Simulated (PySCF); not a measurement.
# Cl2: fields and orbitals, part 2 of 4

For Cl2, the scripts below analyse its density (charges, bond critical points, surface potential), compute its lowest excited states, localise its valence orbitals, see where an electron leaves and enters and pull one bond apart with RHF, UHF and CASSCF.

PySCF 2.14.0; Gaussian basis, gas phase. Earlier steps stand in the parts before.

## (4) Excited states (wB97X/6-311+g**)

input.py reads:

```python
import numpy as np
from pyscf import gto, scf, dft, tdscf
from pyscf.scf import atom_ks, atom_hf
from scipy.linalg import block_diag

def solve(mol, dm0=None, hcore=None):
    mf = (dft.UKS if mol.spin else dft.RKS)(mol, xc='wb97x')
    mf.grids.level = 3
    mf = mf.density_fit(auxbasis='def2-universal-jkfit')
    mf.conv_tol, mf.max_cycle = 1e-8, 80
    if hcore is not None:
        mf.get_hcore = lambda *args: hcore
    mf.kernel(dm0)
    if not mf.converged:
        mf = mf.newton().run(mf.mo_coeff, mf.mo_occ, max_cycle=30)
    assert mf.converged, 'SCF not converged'
    return mf

mol = gto.M(atom='''
Cl     1.00843     0.00000     0.00000
Cl    -1.00843     0.00000     0.00000
''', basis='6-311+g**', charge=0, spin=0, verbose=4)
mf = solve(mol)
td = mf.TDDFT()
td.nstates, td.singlet, td.conv_tol = 5, True, 1e-5
td.kernel()
td.analyze()
x, y = np.array([p[0] for p in td.xy]), np.array([p[1] + 0 * p[0] for p in td.xy])
f, mu = td.oscillator_strength(), td.transition_dipole()
nto = [td.get_nto(state=i + 1, verbose=4) for i in range(len(td.e))]
# spherically averaged free atoms, for the promolecule
atm = atom_ks.get_atm_nrks(mol, xc='wb97x')
pro = block_diag(*[(atm[a[0]][2] * atm[a[0]][3]) @ atm[a[0]][2].T for a in mol._atom])
np.savez('result.npz', e=td.e, f=f, ok=td.converged, w=[n[0] for n in nto], nto=[n[1] for n in nto], x=x, y=y, c=mf.mo_coeff, occ=mf.mo_occ, eps=mf.mo_energy, pro=pro, mu=mu)
```

Launch:

```sh
$ OMP_NUM_THREADS=1 python input.py
```

Output:

```text
[ENV] PYSCF_TMPDIR <dir>
[ENV] PYSCF_MAX_MEMORY 1650
[INPUT] verbose = 4
[INPUT] num. atoms = 2
[INPUT] num. electrons = 34
[INPUT] charge = 0
[INPUT] spin (= nelec alpha-beta = 2S) = 0
[INPUT] symmetry False subgroup None
[INPUT] Mole.unit = angstrom
[INPUT] Symbol           X                Y                Z      unit          X                Y                Z       unit  Magmom
[INPUT]  1 Cl     1.008430000000   0.000000000000   0.000000000000 AA    1.905656515795   0.000000000000   0.000000000000 Bohr   0.0
[INPUT]  2 Cl    -1.008430000000   0.000000000000   0.000000000000 AA   -1.905656515795   0.000000000000   0.000000000000 Bohr   0.0

nuclear repulsion = 75.8268863262101
number of shells = 28
number of NR pGTOs = 104
number of NR cGTOs = 60
basis = 6-311+g**
ecp = {}

******** <class 'pyscf.df.df_jk.DFRKS'> ********
method = DFRKS
initial guess = minao
damping factor = 0
level_shift factor = 0
DIIS = <class 'pyscf.scf.diis.CDIIS'>
diis_start_cycle = 1
diis_space = 8
diis_damp = 0
SCF conv_tol = 1e-08
SCF conv_tol_grad = None
SCF max_cycles = 80
direct_scf = False
XC library pyscf.dft.libxc version 7.0.0
    S. Lehtola, C. Steigemann, M. J.T. Oliveira, and M. A.L. Marques.,  SoftwareX 7, 1–5 (2018)
XC functionals = wb97x
    J.-D. Chai and M. Head-Gordon.,  J. Chem. Phys. 128, 084106 (2008)
radial grids:
    Treutler-Ahlrichs [JCP 102, 346 (1995); DOI:10.1063/1.469408] (M4) radial grids

becke partition: Becke, JCP 88, 2547 (1988); DOI:10.1063/1.454033
pruning grids: <function nwchem_prune at 0x7ae75b93b600>
grids dens level: 3
symmetrized grids: False
atomic radii adjust function: <function treutler_atomic_radii_adjust at 0x7ae75b93bba0>
small_rho_cutoff = 0
Set gradient conv threshold to 0.0001
Initial guess from minao.
tot grids = 37760
******** <class 'pyscf.df.df.DF'> ********
auxbasis = def2-universal-jkfit
******** <class 'pyscf.df.df.DF'> ********
auxbasis = auxmol.basis = def2-universal-jkfit
init E= -920.400062045657
  HOMO = -0.361627342955923  LUMO = -0.161304809240717  gap/eV = 5.45105
cycle= 1 E= -920.354000571833  delta_E= 0.0461  |g|= 0.265  |ddm|= 1.46
  HOMO = -0.4354383877052  LUMO = -0.0698137424659141  gap/eV = 9.94915
cycle= 2 E= -920.365304782654  delta_E= -0.0113  |g|= 0.128  |ddm|= 0.287
  HOMO = -0.415670507833572  LUMO = -0.0453003383981939  gap/eV = 10.07829
cycle= 3 E= -920.368877662249  delta_E= -0.00357  |g|= 0.0126  |ddm|= 0.105
  HOMO = -0.418274492370749  LUMO = -0.0471887287390944  gap/eV = 10.09776
cycle= 4 E= -920.368938338626  delta_E= -6.07e-05  |g|= 0.00222  |ddm|= 0.0197
  HOMO = -0.417822074289685  LUMO = -0.0466537353760601  gap/eV = 10.10000
cycle= 5 E= -920.368940678485  delta_E= -2.34e-06  |g|= 0.000649  |ddm|= 0.00538
  HOMO = -0.41789982471836  LUMO = -0.0467264007270182  gap/eV = 10.10014
cycle= 6 E= -920.368940788095  delta_E= -1.1e-07  |g|= 4.77e-05  |ddm|= 0.00107
  HOMO = -0.417906199331347  LUMO = -0.0467392354804659  gap/eV = 10.09997
cycle= 7 E= -920.368940789647  delta_E= -1.55e-09  |g|= 5.44e-06  |ddm|= 0.000181
  HOMO = -0.417905580405547  LUMO = -0.0467384679866472  gap/eV = 10.09997
Extra cycle  E= -920.368940789665  delta_E= -1.82e-11  |g|= 2.14e-06  |ddm|= 1.49e-05
converged SCF energy = -920.368940789665

******** <class 'pyscf.tdscf.rks.TDDFT'> for <class 'pyscf.df.df_jk.DFRKS'> ********
nstates = 5 singlet
deg_eia_thresh = 1.000e-03
wfnsym = None
conv_tol = 1e-05
eigh lindep = 1e-12
eigh level_shift = 0
eigh max_cycle = 100

Excitation energies (eV)
[3.60276192 3.60276192 6.38173158 6.38173158 8.69289902]

** Singlet excitation energies and oscillator strengths **
Excited State   1:      3.60276 eV    344.14 nm  f=0.0001
      16 -> 18        0.62894
      17 -> 18       -0.31947
Excited State   2:      3.60276 eV    344.14 nm  f=0.0001
      16 -> 18       -0.31947
      17 -> 18       -0.62894
Excited State   3:      6.38173 eV    194.28 nm  f=0.0000
      14 -> 18        0.70312
Excited State   4:      6.38173 eV    194.28 nm  f=0.0000
      15 -> 18        0.70312
Excited State   5:      8.69290 eV    142.63 nm  f=0.0000
      16 -> 19        0.32066
      16 -> 23       -0.10430
      17 -> 19       -0.58293
      17 -> 23        0.18961

** Transition electric dipole moments (AU) **
state          X           Y           Z        Dip. S.      Osc.
  1        -0.0000     -0.0241     -0.0151      0.0008      0.0001
  2         0.0000     -0.0151      0.0241      0.0008      0.0001
  3         0.0000     -0.0000     -0.0000      0.0000      0.0000
  4        -0.0000      0.0000      0.0000      0.0000      0.0000
  5         0.0000     -0.0000     -0.0000      0.0000      0.0000

** Transition velocity dipole moments (imaginary part, AU) **
state          X           Y           Z        Dip. S.      Osc.
  1        -0.0000     -0.0171     -0.0107      0.0004      0.0020
  2         0.0000     -0.0107      0.0171      0.0004      0.0020
  3         0.0000     -0.0000     -0.0000      0.0000      0.0000
  4        -0.0000     -0.0000     -0.0000      0.0000      0.0000
  5         0.0000      0.0000      0.0000      0.0000      0.0000

** Transition magnetic dipole moments (imaginary part, AU) **
state          X           Y           Z
  1         0.0000     -0.0000      0.0000
  2         0.0000     -0.0000     -0.0000
  3        -0.0000     -0.5218      0.7067
  4        -0.0000     -0.7067     -0.5218
  5         0.0000      0.0431      1.0903
State 1: 3.60276 eV  NTO largest component 0.9980913048874224
    occ-NTO: 0.891570 (MO #16) + -0.452882 (MO #17)
    vir-NTO: 0.995398 (MO #18)
State 2: 3.60276 eV  NTO largest component 0.9980913044711326
    occ-NTO: 0.452882 (MO #16) + 0.891570 (MO #17)
    vir-NTO: 0.995398 (MO #18)
State 3: 6.38173 eV  NTO largest component 0.9965791182212803
    occ-NTO: 1.000000 (MO #14)
    vir-NTO: 0.994966 (MO #18)
State 4: 6.38173 eV  NTO largest component 0.9965791102516195
    occ-NTO: 1.000000 (MO #15)
    vir-NTO: 0.994966 (MO #18)
State 5: 8.6929 eV  NTO largest component 0.9798167954539272
    occ-NTO: -0.481973 (MO #16) + 0.876186 (MO #17)
    vir-NTO: 0.950488 (MO #19) + -0.309161 (MO #23)
Spherically averaged atomic KS for {'Cl'}

******** <class 'pyscf.scf.atom_ks.AtomSphAverageRKS'> ********
method = AtomSphAverageRKS
initial guess = vsap
damping factor = 0
level_shift factor = 0
diis_start_cycle = 1
diis_space = 12
SCF conv_tol = 1e-09
SCF conv_tol_grad = None
SCF max_cycles = 50
direct_scf = True
direct_scf_tol = 1e-13
XC library pyscf.dft.libxc version 7.0.0
    S. Lehtola, C. Steigemann, M. J.T. Oliveira, and M. A.L. Marques.,  SoftwareX 7, 1–5 (2018)
XC functionals = wb97x
    J.-D. Chai and M. Head-Gordon.,  J. Chem. Phys. 128, 084106 (2008)
radial grids:
    Treutler-Ahlrichs [JCP 102, 346 (1995); DOI:10.1063/1.469408] (M4) radial grids

becke partition: Becke, JCP 88, 2547 (1988); DOI:10.1063/1.454033
pruning grids: <function nwchem_prune at 0x7ae75b93b600>
grids dens level: 3
symmetrized grids: False
atomic radii adjust function: <function treutler_atomic_radii_adjust at 0x7ae75b93bba0>
User specified grid scheme (100, 434)
small_rho_cutoff = 0
Set gradient conv threshold to 3.16228e-05
tot grids = 23744
init E= -384.178575891699
cycle= 1 E= -384.18589126858  delta_E= -0.00732  |g|=    0  |ddm|= 0.106
cycle= 2 E= -384.186131187089  delta_E= -0.00024  |g|=    0  |ddm|= 0.0543
cycle= 3 E= -384.186170772996  delta_E= -3.96e-05  |g|=    0  |ddm|= 0.0192
cycle= 4 E= -384.186178781835  delta_E= -8.01e-06  |g|=    0  |ddm|= 0.0102
cycle= 5 E= -384.186180450481  delta_E= -1.67e-06  |g|=    0  |ddm|= 0.00428
cycle= 6 E= -384.186180800329  delta_E= -3.5e-07  |g|=    0  |ddm|= 0.00206
cycle= 7 E= -384.186180873818  delta_E= -7.35e-08  |g|=    0  |ddm|= 0.000919
cycle= 8 E= -384.186180889263  delta_E= -1.54e-08  |g|=    0  |ddm|= 0.000427
cycle= 9 E= -384.186180892509  delta_E= -3.25e-09  |g|=    0  |ddm|= 0.000194
cycle= 10 E= -384.186180893346  delta_E= -8.37e-10  |g|=    0  |ddm|= 5.04e-05
Extra cycle  E= -384.186180893368  delta_E= -2.19e-11  |g|=    0  |ddm|= 1.61e-05
Atomic HF for atom  Cl  converged. SCF energy = -384.186180893368
```

It took 30 s on 1 thread of Intel Xeon Platinum 8259CL at 2.50GHz (Skylake/Cascade Lake), shared host; peak memory 0.29 GiB.

## (5) Analysis of result.npz

Full linear response singlet states:

| state | energy (eV) | f | leading pair's weight |
| --- | --- | --- | --- |
| S1 | 3.60 | 0.000 | 1.00 |
| S2 | 3.60 | 0.000 | 1.00 |
| S3 | 6.38 | 0.000 | 1.00 |
| S4 | 6.38 | 0.000 | 1.00 |
| S5 | 8.69 | 0.000 | 0.98 |

## (6) Localised orbitals (B3LYP/def2-tzvp)

input.py reads:

```python
import numpy as np
from pyscf import gto, scf, dft, lo
from pyscf.data.elements import chemcore

def solve(mol, dm0=None, hcore=None):
    mf = (dft.UKS if mol.spin else dft.RKS)(mol, xc='b3lyp')
    mf.grids.level = 3
    mf = mf.density_fit(auxbasis='def2-universal-jkfit')
    mf.conv_tol, mf.max_cycle = 1e-8, 80
    if hcore is not None:
        mf.get_hcore = lambda *args: hcore
    mf.kernel(dm0)
    if not mf.converged:
        mf = mf.newton().run(mf.mo_coeff, mf.mo_occ, max_cycle=30)
    assert mf.converged, 'SCF not converged'
    return mf

mol = gto.M(atom='''
Cl     1.00843     0.00000     0.00000
Cl    -1.00843     0.00000     0.00000
''', basis='def2-tzvp', charge=0, spin=0, verbose=4)
mf = solve(mol)
occ_all = mf.mo_coeff[:, mf.mo_occ > 0]
occ = occ_all[:, chemcore(mol):]
loc = lo.ibo.ibo(mol, occ, iaos=lo.iao.iao(mol, occ_all))
fock, s = mf.get_fock(), mf.get_ovlp()
ortho = lo.orth_ao(mol, 'meta_lowdin')
ortho = lo.vec_lowdin(lo.iao.iao(mol, occ_all), s)
labels = lo.iao.reference_mol(mol).ao_labels(fmt=None)
vir = lo.vvo.livvo(mol, occ_all, mf.mo_coeff[:, mf.mo_occ == 0])
both = np.hstack([loc, vir])
p = (ortho.T @ s @ both) ** 2
pop = np.array([p[[l[0] == a for l in labels]].sum(0) for a in range(mol.natm)])
spd = np.array([[p[[l[0] == a and l[2][-1] == k for l in labels]].sum(0) for k in 'spd'] for a in range(mol.natm)])
eps = np.einsum('pi,pq,qi->i', both, fock, both)
for i in np.argsort(eps):
    top = np.argsort(-pop[:, i])[:3]
    print('%3d %s %9.4f Eh ' % (i + 1, 'occ' if i < loc.shape[1] else 'vir', eps[i]), '  '.join('%s%d %.3f' % (mol.atom_symbol(a), a + 1, pop[a, i]) for a in top))
np.savez('result.npz', c=both, nocc=loc.shape[1], pop=pop, spd=spd, eps=eps, e=mf.e_tot)
```

Launch:

```sh
$ OMP_NUM_THREADS=1 python input.py
```

Output:

```text
[ENV] PYSCF_TMPDIR <dir>
[ENV] PYSCF_MAX_MEMORY 1650
[INPUT] verbose = 4
[INPUT] num. atoms = 2
[INPUT] num. electrons = 34
[INPUT] charge = 0
[INPUT] spin (= nelec alpha-beta = 2S) = 0
[INPUT] symmetry False subgroup None
[INPUT] Mole.unit = angstrom
[INPUT] Symbol           X                Y                Z      unit          X                Y                Z       unit  Magmom
[INPUT]  1 Cl     1.008430000000   0.000000000000   0.000000000000 AA    1.905656515795   0.000000000000   0.000000000000 Bohr   0.0
[INPUT]  2 Cl    -1.008430000000   0.000000000000   0.000000000000 AA   -1.905656515795   0.000000000000   0.000000000000 Bohr   0.0

nuclear repulsion = 75.8268863262101
number of shells = 26
number of NR pGTOs = 126
number of NR cGTOs = 74
basis = def2-tzvp
ecp = {}

******** <class 'pyscf.df.df_jk.DFRKS'> ********
method = DFRKS
initial guess = minao
damping factor = 0
level_shift factor = 0
DIIS = <class 'pyscf.scf.diis.CDIIS'>
diis_start_cycle = 1
diis_space = 8
diis_damp = 0
SCF conv_tol = 1e-08
SCF conv_tol_grad = None
SCF max_cycles = 80
direct_scf = False
XC library pyscf.dft.libxc version 7.0.0
    S. Lehtola, C. Steigemann, M. J.T. Oliveira, and M. A.L. Marques.,  SoftwareX 7, 1–5 (2018)
XC functionals = b3lyp
    P. J. Stephens, F. J. Devlin, C. F. Chabalowski, and M. J. Frisch.,  J. Phys. Chem. 98, 11623 (1994)
radial grids:
    Treutler-Ahlrichs [JCP 102, 346 (1995); DOI:10.1063/1.469408] (M4) radial grids

becke partition: Becke, JCP 88, 2547 (1988); DOI:10.1063/1.454033
pruning grids: <function nwchem_prune at 0x7608fce63600>
grids dens level: 3
symmetrized grids: False
atomic radii adjust function: <function treutler_atomic_radii_adjust at 0x7608fce63ba0>
small_rho_cutoff = 0
Set gradient conv threshold to 0.0001
Initial guess from minao.
tot grids = 37760
******** <class 'pyscf.df.df.DF'> ********
auxbasis = def2-universal-jkfit
init E= -920.52887371271
  HOMO = -0.314343837665921  LUMO = -0.168917003655967  gap/eV = 3.95727
cycle= 1 E= -920.418203243951  delta_E= 0.111  |g|= 0.153  |ddm|= 1.28
  HOMO = -0.309927081805987  LUMO = -0.13398682048345  gap/eV = 4.78758
cycle= 2 E= -920.420400825323  delta_E= -0.0022  |g|= 0.0849  |ddm|= 0.125
  HOMO = -0.307765375318533  LUMO = -0.128352735629882  gap/eV = 4.88207
cycle= 3 E= -920.421723996151  delta_E= -0.00132  |g|= 0.0333  |ddm|= 0.0692
  HOMO = -0.311031497528068  LUMO = -0.131089498791152  gap/eV = 4.89647
cycle= 4 E= -920.421992612876  delta_E= -0.000269  |g|= 0.00256  |ddm|= 0.0232
  HOMO = -0.310488075385872  LUMO = -0.130496384964914  gap/eV = 4.89782
cycle= 5 E= -920.421993778312  delta_E= -1.17e-06  |g|= 0.000422  |ddm|= 0.00307
  HOMO = -0.310535967069622  LUMO = -0.13052451431497  gap/eV = 4.89836
cycle= 6 E= -920.421993797515  delta_E= -1.92e-08  |g|= 3.4e-05  |ddm|= 0.000247
  HOMO = -0.310543746909117  LUMO = -0.130534455528768  gap/eV = 4.89830
cycle= 7 E= -920.421993797828  delta_E= -3.14e-10  |g|= 1.46e-06  |ddm|= 4.16e-05
  HOMO = -0.310543328820956  LUMO = -0.130533926502476  gap/eV = 4.89831
Extra cycle  E= -920.421993797828  delta_E=    0  |g|= 7.88e-07  |ddm|= 2.24e-06
converged SCF energy = -920.421993797828
 Iterative localization: IB/P4/2x2, 5 iter; Final gradient 1.05e-12
 Iterative localization: IB/P4/2x2, 1 iter; Final gradient 0.00e+00
  2 occ   -0.7858 Eh  Cl2 1.000  Cl1 0.000
  1 occ   -0.7858 Eh  Cl1 1.000  Cl2 0.000
  3 occ   -0.6053 Eh  Cl1 0.500  Cl2 0.500
  7 occ   -0.3598 Eh  Cl2 1.000  Cl1 0.000
  6 occ   -0.3598 Eh  Cl2 1.000  Cl1 0.000
  4 occ   -0.3598 Eh  Cl1 1.000  Cl2 0.000
  5 occ   -0.3598 Eh  Cl1 1.000  Cl2 0.000
  8 vir   -0.1111 Eh  Cl2 0.500  Cl1 0.500
```

Wall time 3.1 s (1 thread of Intel Xeon Platinum 8259CL at 2.50GHz (Skylake/Cascade Lake), shared host); peak memory 0.23 GiB.

## (7) What the saved matrices give

Intrinsic bond orbitals (IBO), occupied:

- lone pair on Cl2 (s-type) (Cl2 100 %; −21.4 eV)
- lone pair on Cl1 (s-type) (Cl1 100 %; −21.4 eV)
- σ bond Cl1–Cl2 (Cl1 50 %, Cl2 50 %; −16.5 eV)
- lone pair on Cl2 (p-type) (Cl2 100 %; −9.8 eV)
- lone pair on Cl2 (p-type) (Cl2 100 %; −9.8 eV)
- lone pair on Cl1 (p-type) (Cl1 100 %; −9.8 eV)
- lone pair on Cl1 (p-type) (Cl1 100 %; −9.8 eV)

(Continued in part 3 of 4.)
